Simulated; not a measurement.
**The cluster ZrO₂: single points with varied inputs**

Aim: run the cluster ZrO₂ under a spread of inputs, and see what each costs and gives.

The runs use an electronic-structure code, Gaussian basis; the settings change from run to run.

4 further runs of the same task are left out: 4 set aside as unsound or not needed. Runs told in other sessions of the task aren't counted.

### Step 1. The molecule

The structure was relaxed beforehand with PBE0-D4 in a triple-zeta def2 set. Zr takes a core potential in def2 sets; no spin-orbit term is included.

3 atoms, charge 0, spin multiplicity 1.

Atoms are counted from 1 here; the program's logs count them from 0.

Bond lengths: Zr1–O2 1.761 Å, Zr1–O3 1.761 Å. Angles: O2–Zr1–O3 107.9°.

### Step 2. B2PLYP/def2-SVPD

Options: atoms shaken by 0.08 Å.

The input, in.yaml:

```yaml
crystal:
  periodic: [false, false, false]
  atoms:
    - {symbol: Zr, position_ang: [-0.689894, -0.415842, 0.030199]}
    - {symbol: O, position_ang: [-0.600576, 1.336361, -0.269146]}
    - {symbol: O, position_ang: [1.120758, -1.062096, 0.206679]}
basis:
  gaussian: {orbitals: def2-SVPD}
hamiltonian: {xc: {name: B2PLYP}}
scf: {omitted_lower_state_checks: [starts]}
output: {forces: true}
```

The run is started by

```console
> dft run in.yaml --threads 4 --pin off --events-out ev --progress --plain --max-ram 3916MiB
```

Output:

```text
Functional definition: B2PLYP
  name "B2PLYP"
  cite "Grimme, J. Chem. Phys. 124, 034108 (2006) doi:10.1063/1.2148954"
  cite "Becke, Phys. Rev. A 38, 3098 (1988) doi:10.1103/PhysRevA.38.3098"
  cite "Lee, Yang & Parr, Phys. Rev. B 37, 785 (1988) doi:10.1103/PhysRevB.37.785"
  parameter a = 0.53
  parameter c = 0.27
  exchange = (1 - a)*b88_x + a*exact_x
  correlation = (1 - c)*lyp_c + c*(mp2_os + mp2_ss)
these checks for a lower state are left out or cut short: starts
761 factors; integrals over basis functions are off by at most 4.4e-4 eV
mean field evaluation 1: about -5338.4335 eV, gradient 9.8e1 eV
mean field evaluation 2: about -5338.4393 eV, gradient 9.8e1 eV
mean field evaluation 4: about -5358.1937 eV, gradient 2.1e1 eV
mean field evaluation 8: about -5359.4002 eV, gradient 1.1e0 eV
mean field evaluation 16: about -5359.4037 eV, gradient 2.1e-4 eV
mean field -5359.40369257 eV, -196.9544529678 hartree, gradient 5.5e-6 eV, S^2 0.000000; 0 other end points of the search recorded, 0 dependent functions left out
2 core orbitals not correlated: weight in the atoms' cores, before any rotation towards them, 1.000 or more for the frozen orbitals, at most 0.000 for the correlated occupied ones
reference -5359.40382105 eV, -196.9544576892 hartree; 12, 12 occupied and 66, 66 virtual orbitals, 761 factors
second order -25.46478466 eV of doubles, -0.00000000 eV of singles
the calculation of the forces begins
Total energy: -5366.27931291 eV, -197.2071273547 hartree
Atom 0 at    -0.689894    -0.415842     0.030199 Å, force     3.450073    -1.222417     0.334721 eV/Å
Atom 1 at    -0.600576     1.336361    -0.269146 Å, force    -0.065785     0.082223    -0.016555 eV/Å
Atom 2 at     1.120758    -1.062096     0.206679 Å, force    -3.384287     1.140194    -0.318166 eV/Å
Dipole moment:    -1.481390    -0.768001     0.079515 e Å
Checks for a lower state left out: starts
```

Run time: 1.4 s. Hardware: 4 threads of INTEL XEON PLATINUM 8581C at 2.10GHz, shared host.

Largest force 3.676 eV/Å, dipole 8.02 D.

### Step 3. wB97/def2-mTZVP

Options: multiplicity 3.

The input, in.yaml:

```yaml
crystal:
  periodic: [false, false, false]
  atoms:
    - {symbol: Zr, position_ang: [-0.564290, -0.394521, 0.056594]}
    - {symbol: O, position_ang: [-0.536615, 1.327623, -0.312155]}
    - {symbol: O, position_ang: [1.100905, -0.933093, 0.255562]}
basis:
  gaussian: {orbitals: def2-mTZVP}
magnetization: {spin_polarized: true, initial_magnetization: 2}
hamiltonian: {xc: {name: wB97}}
scf: {omitted_lower_state_checks: [starts]}
```

Same command.

Output (excerpt; [...] marks lines left out):

```text
Functional definition: wB97
  name "wB97"
  cite "Chai & Head-Gordon, J. Chem. Phys. 128, 084106 (2008) doi:10.1063/1.2834918"
  cite "Becke, J. Chem. Phys. 107, 8554 (1997) doi:10.1063/1.475007"
[...]
  # The coefficients of nought are those of the uniform gas.
[...]
      + integral(e_c_pw_opposite_spin*poly(b97_u_opposite, 1, cos1, cos2, cos3, cos4))
[...]
625 factors; their error is unknown
310 factors; integrals over basis functions are off by at most 4.8e-5 eV
[...]
mean field -5372.91933523 eV, -197.4511436741 hartree, gradient 4.2e-5 eV, S^2 2.046291; 0 other end points of the search recorded, 0 dependent functions left out
reference -5372.91932902 eV, -197.4511434459 hartree; 15, 13 occupied and 66, 68 virtual orbitals, 625 factors
Total energy: -5372.91932902 eV, -197.4511434459 hartree
Checks for a lower state left out: starts
```

Run time: 4.4 s. Hardware: 4 threads of INTEL XEON PLATINUM 8581C at 2.10GHz, shared host.

⟨S²⟩ 2.046.

### Step 4. wB97/def2-TZVP

Options: coordinates scaled by 1.12, the search for lower states set to light.

The input, in.yaml:

```yaml
crystal:
  periodic: [false, false, false]
  atoms:
    - {symbol: Zr, position_ang: [-0.632005, -0.441863, 0.063385]}
    - {symbol: O, position_ang: [-0.601008, 1.486938, -0.349614]}
    - {symbol: O, position_ang: [1.233013, -1.045064, 0.286229]}
basis:
  gaussian: {orbitals: def2-TZVP}
hamiltonian: {xc: {name: wB97}}
scf: {lower_state_search: light}
output: {forces: true}
```

Same command.

Output (excerpt; [...] marks lines left out):

```text
Functional definition: wB97
  name "wB97"
  cite "Chai & Head-Gordon, J. Chem. Phys. 128, 084106 (2008) doi:10.1063/1.2834918"
  cite "Becke, J. Chem. Phys. 107, 8554 (1997) doi:10.1063/1.475007"
[...]
  # The coefficients of nought are those of the uniform gas.
[...]
      + integral(e_c_pw_opposite_spin*poly(b97_u_opposite, 1, cos1, cos2, cos3, cos4))
623 factors; their error is unknown
207 factors; integrals over basis functions are off by at most 6.1e-5 eV
[...]
mean field -5374.31020204 eV, -197.5022570867 hartree, gradient 4.8e-5 eV, S^2 0.000000; 0 other end points of the search recorded, 0 dependent functions left out
[...]
reference -5374.31018503 eV, -197.5022564615 hartree; 14, 14 occupied and 88, 88 virtual orbitals, 623 factors
Total energy: -5374.31018503 eV, -197.5022564615 hartree
Atom 0 at    -0.632005    -0.441863     0.063385 Å, force     6.844009     4.784994    -0.686399 eV/Å
Atom 1 at    -0.601008     1.486938    -0.349614 Å, force    -0.542143    -6.368360     1.341629 eV/Å
Atom 2 at     1.233013    -1.045064     0.286229 Å, force    -6.301866     1.583366    -0.655230 eV/Å
Dipole moment:    -1.633749    -1.142237     0.163852 e Å
```

It took 1.2 s on 4 threads of INTEL XEON PLATINUM 8581C at 2.10GHz, shared host.

Largest force 8.379 eV/Å, dipole 9.61 D.

### Step 5. The runs in one table

| level | charge | multiplicity | geometry | functions | energy (eV) | time |
| --- | --- | --- | --- | --- | --- | --- |
| B2PLYP/def2-SVPD | 0 | 1 | shaken | 80 | -5366.279 | 1.4 s |
| wB97/def2-mTZVP | 0 | 3 | relaxed | 81 | -5372.919 | 4.4 s |
| wB97/def2-TZVP | 0 | 1 | scaled | 102 | -5374.310 | 1.2 s |

### Step 6. Results

| quantity | value |
| --- | --- |
| runs | 3 |
| quickest | wB97/def2-TZVP, 1.2 s |
| slowest | wB97/def2-mTZVP, 4.4 s |

In words: The runs differ in state or geometry as well as level, so their energies can't be set against each other. Run time spans a factor of 4, from wB97/def2-TZVP to wB97/def2-mTZVP. The jobs differ in tasks and options as well as level.

Hardware used for the timed runs behind this: 4 threads of Intel Xeon Platinum 8581C. The machines were shared, and the program was a development build.
